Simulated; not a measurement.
Results of r²SCAN (plane waves, PAW) for rock-salt RbCl.

Settings: plane-wave cutoff 560 eV, 10×10×10 k mesh, Fermi–Dirac smearing 0.01 eV, scalar-relativistic PAW data made under PBE.

The direct gap at Γ against volume; x = 100 ln(V/36.179 Å³). One gap is withheld.

| V (Å³/atom) | x | gap (eV) |
|---|---|---|
| 34.008 | -6.19 | ? |
| 34.732 | -4.08 | 5.685 |
| 35.455 | -2.02 | 5.617 |
| 36.179 | 0.00 | 5.552 |
| 36.902 | 1.98 | 5.489 |
| 37.626 | 3.92 | 5.430 |
| 38.349 | 5.82 | 5.373 |

Problem. Fit a straight line to the rows shown, give the volume deformation potential and predict the withheld gap.

Solution. Means of the 6 rows: x̄ = 0.937, ȳ = 5.5243 eV. Σ(x − x̄)(y − ȳ) = -2.1632 and Σ(x − x̄)² = 68.622, so the slope is -0.0315 eV per unit of x, and the volume deformation potential dE_g/d ln V is 100 × (-0.0315) eV, since x = 100 ln(V/36.179 Å³). At x = -6.19: 5.5243 + (-0.0315) × (-6.19 − (0.937)) = 5.749 eV. The run gives 5.756 eV, 0.007 eV above the line, as the curve bends the same way over all rows.

Measured, for comparison: band gap 8.5 eV (temperature not stated, not corrected to a static lattice, sources range from 8.29 to 8.50; as tabulated in Aguado et al. (1998), arXiv:cond-mat/9809176).

Spin–orbit coupling is not included.
